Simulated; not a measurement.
Which oxides hold their oxygen?

Screening note. At an interface, oxygen moves towards the element that binds it most strongly. Formation energy per oxygen atom ranks the binary oxides, and the reference for it cancels in every difference.

The yardstick is β-Ga2O3. Reaction per O atom: the row's oxide plus the reference's other element gives the reference oxide plus the row's element.

Data:

Where the numbers come from (unnamed code with an older set of its potentials): ΔH_f: r²SCAN, 0 K, against the elements in the same set-up, no fitted corrections; the partner's electronegativity: pymatgen's element table.

Definitions used: energy per O = ΔH_f × atoms per O; reaction energy = reference − row (positive: the row is not reduced).

| crystal | ΔH_f (eV/atom) | atoms per O | electronegativity of the partner (Pauling) | measured ΔH_f (eV/atom) | energy per O (eV) | reaction energy (eV) |
|---|---|---|---|---|---|---|
| monoclinic HfO2 | −3.769 | 1.500 | 1.30 | – | −5.654 | 2.22 |
| TiO2 (anatase) | −3.293 | 1.500 | 1.54 | −3.24 | −4.940 | 1.51 |
| MgO (rock salt) | −2.943 | 2.000 | 1.31 | – | −5.886 | 2.45 |
| β-Ga2O3, reference | −2.060 | 1.667 | 1.81 | – | −3.434 | 0.00 |
| La2O3 (P-3m1) | −3.655 | 1.667 | 1.10 | −3.72 | −6.093 | 2.66 |
| α-quartz SiO2 | −2.991 | 1.500 | 1.90 | – | −4.487 | 1.05 |
| sapphire (α-Al2O3) | −3.283 | 1.667 | 1.61 | – | −5.473 | 2.04 |

Spin–orbit coupling is left out unless named. ΔH_f counts from the lowest computed solid of each element, oxygen or nitrogen as a molecular crystal: Al (Fm-3m), Ga (Cmce), Hf (P6_3/mmc), La (P6_3/mmc), Mg (P6_3/mmc), O (C2/m, antiferromagnetic), Si (Fd-3m), Ti (P6/mmm, the ω phase, not the hcp metal of room conditions).

Worked example:

Worked for La2O3:

- energy per O: −3.655 × 1.667 = −6.093 eV
- reaction energy: (−3.434) − (−6.093) = 2.66 eV

Result:

Ranking by reaction energy, most stable first: La2O3 (2.66 ± 0.071), MgO (2.45 ± 0.084), monoclinic HfO2 (2.22 ± 0.065), sapphire (2.04 ± 0.071), TiO2 (1.51 ± 0.065), α-quartz SiO2 (1.05 ± 0.065), β-Ga2O3 (0.00 ± 0.071). The ± follows from allowances picked for this note (ΔH_f 0.04 eV/atom, 0.025 eV on the figure itself), carried to first order and added in quadrature, each row's own inputs moving alone; ≈ joins neighbours closer than their two ± added in quadrature. 6 of the 6 others clearly beat the reference on this figure.

Energy per O rises with the partner's electronegativity in these rows (rank correlation 0.89 over 7 rows). The usual reason: electropositive partners give up charge most readily and bind oxygen hardest.

Not reduced by the reference's element: monoclinic HfO2, TiO2, MgO, La2O3, α-quartz SiO2, sapphire (the elements of such rows can in turn scavenge oxygen from β-Ga2O3). Reduced: none.

ΔH_f, computed minus measured: TiO2 −0.05 eV/atom, La2O3 +0.07 eV/atom. Both misses exceed the 0.04 eV/atom allowed above and have opposite signs, so the ± is too narrow as a margin against measurement, and the order of close neighbours such as La2O3 and MgO is r²SCAN's and not settled.

Caveats:

Lower oxides of the row's element, ternary and intermetallic products and entropy are ignored and can undo a positive result. Uncorrected formation energies carry the functional's error for the molecule, which cancels in the reaction energy. Phases over 50 meV/atom above the lowest one at hand were not drawn (by r²SCAN where it compared them, else by the largest value; a layered or molecular lowest phase counts only with a dispersion term); other phases could lie lower still. Values belong to the structures named, which need not be the stable ones; other polymorphs differ. The rows are a sample and no shortlist: familiar crystals first, some related and some not, whatever their agreement with measurement; tables with many equal figures were not kept. Limits of the draw: ΔH_f under −0.1 eV/atom; for ΔH_f, runs without a dispersion term and no Mn. As a rule kept out of such tables: 4f compounds, open-shell compounds run without a Hubbard term, cells found unstable in the tests at hand, cells close to a higher symmetry, and runs set to a pressure or over 12 % in volume from the crystal's fullest run. A dash marks a value that is not given here.

A measured value of the kinds listed is shown where the reference table holds a checked lead value of that kind for the structure, not marked there as doubtful, approximate or recalled, whatever its agreement with ours; values from the Materials Project, the COD, web pages and sources after 2024 are not used, and direct gaps only where our runs find the gap direct. Measured values: TiO2 ΔH_f (room temperature; 298 K), as given in arXiv:1811.08952. La2O3 ΔH_f (room temperature; 298 K), as given in Zhang et al. 2018, doi:10.1038/s41524-018-0065-z. Differences from them hold thermal and zero-point effects unless the basis says static lattice.
